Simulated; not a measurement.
In plane-wave PAW PBE, SnO₂ in the rutile structure (P4_2/mnm) relaxes to a = 4.828 Å, c = 3.238 Å. Sn has 6 nearest neighbours from 2.09 Å (octahedral); O has 3 nearest neighbours from 2.09 Å (trigonal planar). Against the elements it lies at -1597 meV/atom, with no fitted shifts.

It is gapped at this level: 0.68 eV (direct). The valence maximum lies at Γ and the conduction minimum at Γ. HSE06 on the same cell gives 2.38 eV. Gap from PBE with spin–orbit coupling: 0.69 eV. The electron mass is 0.16, 0.17, 0.17 mₑ (principal values).

An equation-of-state fit gives a bulk modulus of 165 GPa. The elastic constants imply a Debye temperature near 509 K. Perturbation theory gives ε∞ = 4.76 (xx = yy), 5.04 (zz). Letting the ions move raises it to ε0 = 14.0 (xx = yy), 10.9 (zz). Born charges are Sn +4.30, O -2.15 e. The phonon dispersion is stable (no imaginary branch). Without the LO–TO term the highest mode at Γ lies at 706 cm^-1. Bader charges are Sn +2.47, O -1.23 e.

Measured, for comparison: a (Å) 4.737 [room temperature; as given in Zenji Hiroi, Progress in Solid State Chemistry (2015), arXiv:1503.02262] against 4.828; c (Å) 3.186 [room temperature; as given in Zenji Hiroi, Progress in Solid State Chemistry (2015), arXiv:1503.02262] against 3.238; ε∞ 4.06 [temperature not stated; as given in Jiangang He, Cesare Franchini, Journal of Physics Condensed Matter (2017), arXiv:1706.08159] against 4.85. The calculation is for a static lattice.

Symmetry was held in the PBE relaxation. Point labels and valley counts follow the cell and symmetry of the run, lower than the named group. The references are the lowest solids computed at this level, not always the standard phases (solids in place of the gases). Spin–orbit coupling is left out wherever it is not named.

Potentials: the later of the program's two PAW sets.
